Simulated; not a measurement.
CH4O2S2, singlet: at the start structure of a reaction step.

Input (in.yaml):

```yaml
crystal:
  periodic: [false, false, false]
  atoms:
    - {symbol: H, position_ang: [0.477909, -1.132078, -0.632792]}
    - {symbol: S, position_ang: [1.223679, -0.746561, 0.441004]}
    - {symbol: C, position_ang: [0.143350, 0.582651, 0.855614]}
    - {symbol: S, position_ang: [0.631612, 1.534118, 2.265785]}
    - {symbol: O, position_ang: [-0.865433, 0.872590, 0.264925]}
    - {symbol: H, position_ang: [-1.308155, -0.271989, -1.235950]}
    - {symbol: O, position_ang: [-1.065000, -1.020500, -1.803865]}
    - {symbol: H, position_ang: [1.751880, 0.844169, 2.536487]}
    - {symbol: H, position_ang: [-0.989842, -0.662402, -2.691206]}
basis:
  gaussian: {orbitals: def2-TZVPP}
hamiltonian: {xc: {name: wB97X-V}}
```

Launched with

```bash
dft run in.yaml --threads 4 --pin off --events-out ev --progress --plain --max-ram 9574MiB
```

What the program printed:

```
Functional definition: wB97X-V
  name "wB97X-V"
  cite "Mardirossian & Head-Gordon, Phys. Chem. Chem. Phys. 16, 9904 (2014) doi:10.1039/C3CP54374A"
  cite "Becke, J. Chem. Phys. 107, 8554 (1997) doi:10.1063/1.475007"
  cite "Vydrov & Van Voorhis, J. Chem. Phys. 133, 244103 (2010) doi:10.1063/1.3521275"
  parameter omega = 0.3/bohr
  parameter cx = 0.167
  parameter cx1 = 0.603
  parameter cx2 = 1.194
  parameter css0 = 0.556
  parameter css1 = -0.257
  parameter cos0 = 1.219
  parameter cos1 = -1.850
  parameter b = 6.0
  parameter c = 0.01
  exchange = spin_sum(e_x_unif_sr(omega)*poly(b97_u_x, 1 - cx, cx1, cx2)) + cx*exact_x_sr(omega) + exact_x_lr(omega)
  correlation = spin_sum(e_c_pw_same_spin*poly(b97_u_same, css0, css1))
      + integral(e_c_pw_opposite_spin*poly(b97_u_opposite, cos0, cos1)) + vv10(b, c)
1300 factors; their error is unknown
267 factors; integrals over basis functions are off by at most 9.6e-6 eV
mean field evaluation 1: about -26858.9158 eV, gradient 6.1e1 eV
mean field evaluation 2: about -26855.2092 eV, gradient 7.9e1 eV
mean field evaluation 4: about -26865.1623 eV, gradient 3.9e0 eV
mean field evaluation 8: about -26865.1943 eV, gradient 6.7e-2 eV
mean field evaluation 16: about -26865.2124 eV, gradient 1.1e-4 eV
mean field -26865.21240769 eV, -987.2783460875 hartree, gradient 1.1e-5 eV, S^2 0.000000; 0 other end points of the search recorded, 0 dependent functions left out
reference -26865.21240596 eV, -987.2783460241 hartree; 29, 29 occupied and 204, 204 virtual orbitals, 1300 factors
Total energy: -26865.21240596 eV, -987.2783460241 hartree
```

The run took about 6.5 s on 4 CPU threads of an Arm Neoverse V1 (shared host).
